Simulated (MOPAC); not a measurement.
Input file for MOPAC: PM7 on C2H2 (SMILES C#C), a point of a bond scan (R = 1.275 Å).

```
PM7 1SCF PRECISE CHARGE=0 THREADS=1
C2H2

C     -0.00000000 1    -0.00000000 1    -0.59839536 1
C      0.00000000 1     0.00000000 1     0.59839536 1
H      0.00000000 1     0.00000000 1    -1.87359898 1
H      0.00000000 1     0.00000000 1     1.66106504 1
```

Output:

```
*******************************************************************************
 **                                                                           **
 **                              MOPAC v23.2.5                                **
 **                                                                           **
 *******************************************************************************
 ** MOPAC's Digital Object Identifier: https://doi.org/10.5281/zenodo.6511958 **
 **                                                                           **
 ** Please cite the open-source release paper for use of this MOPAC version:  **
 ** J. E. Moussa and J. J. P. Stewart (2026)                                  **
 ** MOPAC: An open-source semiempirical molecular orbital program             **
 ** J. Open Source Softw., 11(119), 8025, https://doi.org/10.21105/joss.08025 **
 *******************************************************************************

                              PM7 CALCULATION RESULTS

 *******************************************************************************
 *  PM7        - The PM7 Hamiltonian to be used
 *
 *
 *
 *                 CHARGE ON SYSTEM = 0
 *
 *
 *
 *  PRECISE    - TIGHTER CRITERIA TO BE USED
 *  1SCF       - DO 1 SCF AND THEN STOP
 *  THREADS=1  - MULTI-THREADING NOT USED
 *  T=         - A TIME OF 172800.0 SECONDS REQUESTED
 *  DUMP=N     - RESTART FILE WRITTEN EVERY 7200.0 SECONDS REQUESTED
 *******************************************************************************
PM7 1SCF PRECISE CHARGE=0 THREADS=1
 C2H2

   ATOM   CHEMICAL          X               Y               Z
  NUMBER   SYMBOL      (ANGSTROMS)     (ANGSTROMS)     (ANGSTROMS)

     1       C         -0.00000000  *  -0.00000000  *  -0.59839536  *
     2       C          0.00000000  *   0.00000000  *   0.59839536  *
     3       H          0.00000000  *   0.00000000  *  -1.87359898  *
     4       H          0.00000000  *   0.00000000  *   1.66106504  *



          CARTESIAN COORDINATES

    NO.       ATOM           X           Y           Z

     1         C         -0.0000     -0.0000     -0.5984
     2         C          0.0000      0.0000      0.5984
     3         H          0.0000      0.0000     -1.8736
     4         H          0.0000      0.0000      1.6611

 General Reference for PM7:
 "Optimization of Parameters for Semiempirical Methods VI: More Modifications to the
 NDDO Approximations and Re-optimization of Parameters", J. J. P. Stewart, J. Mol. Mod., 1:32, 19 (2013)
 https://link.springer.com/article/10.1007/s00894-012-1667-x

           Empirical Formula: C2 H2  =     4 atoms



      MOLECULAR POINT GROUP   :   C*v


      RHF CALCULATION, NO. OF DOUBLY OCCUPIED LEVELS = 5


 -------------------------------------------------------------------------------
 PM7 1SCF PRECISE CHARGE=0 THREADS=1
 C2H2



     1SCF WAS SPECIFIED, SO BFGS WAS NOT USED
     SCF FIELD WAS ACHIEVED


                              PM7 CALCULATION
                                                       MOPAC v23.2.5 Linux




          FINAL HEAT OF FORMATION =         73.40237 KCAL/MOL =     307.11553 KJ/MOL


          COSMO AREA              =         68.05 SQUARE ANGSTROMS
          COSMO VOLUME            =         50.21 CUBIC ANGSTROMS

          IONIZATION POTENTIAL    =         11.441209 EV
          HOMO LUMO ENERGIES (EV) =        -11.441  1.829
          NO. OF FILLED LEVELS    =          5
          MOLECULAR WEIGHT        =         26.0378         POINT GROUP:  C*v

          MOLECULAR DIMENSIONS (Angstroms)

            Atom       Atom       Distance
            H     4    H     3     3.53466
            H     4    H     3     0.00000
            C     1    C     2     0.00000


          SCF CALCULATIONS        =          1





   ATOM   CHEMICAL          X               Y               Z
  NUMBER   SYMBOL      (ANGSTROMS)     (ANGSTROMS)     (ANGSTROMS)

     1       C         -0.00000000  *  -0.00000000  *  -0.59839536  *
     2       C          0.00000000  *   0.00000000  *   0.59839536  *
     3       H          0.00000000  *   0.00000000  *  -1.87359898  *
     4       H          0.00000000  *   0.00000000  *   1.66106504  *

                             CARTESIAN COORDINATES

   1    C       -0.000000000    -0.000000000    -0.598395360
   2    C        0.000000000     0.000000000     0.598395360
   3    H        0.000000000     0.000000000    -1.873598980
   4    H        0.000000000     0.000000000     1.661065040


           Empirical Formula: C2 H2  =     4 atoms



      MOLECULAR POINT GROUP   :   C*v


                  EIGENVALUES
 -25.78474 -18.51639 -14.73001 -11.44121 -11.44121   1.82850   1.82850   3.93384
   6.00875   7.22484


              NET ATOMIC CHARGES AND DIPOLE CONTRIBUTIONS

  ATOM NO.   TYPE          CHARGE      No. of ELECS.   s-Pop       p-Pop
    1          C          -0.208816        4.2088     1.18753     3.02129
    2          C          -0.212671        4.2127     1.14370     3.06897
    3          H           0.232771        0.7672     0.76723
    4          H           0.188716        0.8113     0.81128
 DIPOLE           X         Y         Z       TOTAL
 POINT-CHG.     0.000     0.000    -0.600     0.600
 HYBRID        -0.000    -0.000     0.100     0.100
 SUM           -0.000    -0.000    -0.500     0.500


          ATOMIC ORBITAL ELECTRON POPULATIONS

     Atom    s        px        py        pz
    1  C   1.18753   0.98629   0.98629   1.04872
    2  C   1.14370   1.01371   1.01371   1.04154
    3  H   0.76723
    4  H   0.81128

 **********************
 *                    *
 * JOB ENDED NORMALLY *
 *                    *
 **********************




 == MOPAC DONE ==
```

The run finished.

Cost: around 0.03 core-seconds (rough).
